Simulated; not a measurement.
Relaxed bulk NbAs₂:

```
Nb As
1.0
     4.71740   -1.70535    0.00034
     4.71740    1.70535    0.00034
    -3.86361    0.00000    6.85425
Nb As
2 4
Direct
  0.82486 0.86153 0.30418
  0.13847 0.17514 0.69582
  0.12315 0.15982 0.02851
  0.84018 0.87685 0.97149
  0.57652 0.61319 0.39321
  0.38681 0.42348 0.60679
```

Miller indices refer to the conventional cell of C2/m (No. 12), a = 9.435 Å, b = 3.411 Å, c = 7.868 Å, α = 90.00°, β = 119.40°, γ = 90.00°.

Consider the (001) slab of 8 planes, 7.2 Å thick with 15 Å of vacuum as cut; outer planes As (top) and As (bottom), all atoms relaxed.

Computed with DFT PBE, scalar-relativistic, plane waves, PAW. Plane waves to 420 eV, a k mesh through Γ of 11×8×1 on the computed 8-atom cell and Gaussian smearing (0.10 eV); no spin polarisation. A dipole correction removes the field between periodic images along c.

The slab isn't stoichiometric (NbAs3), so its surface energy depends on the chemical potentials; it is given with the excess atoms taken from the element's standard state, a limit at which the compound may itself be unstable, so the figure can be too low.

(1) Estimate the surface energy with the excess atoms taken from the elements.

(2) Estimate the work function.

(3) The top two planes lie 0.391 Å apart in the bulk. How does relaxation change this?

Answers

(1) 0.61 J/m².

(2) 4.95 eV.

(3) The spacing becomes 0.569 Å (+45.4 %).

Cost: 6 of the runs behind this needed 4.8 s to 16 min of wall time each (median 61 s), on 1 to 2 threads of Intel Xeon 6975P-C (Granite Rapids), where recorded. Among them: PBE single point (2 runs, 6 to 8 atoms), 33 to 90 s each on one thread; PBE relaxation (8 atoms), 16 min on one thread. Each time covers all that its run computed. Some hosts were shared, so the times are rough. The program was a development build.
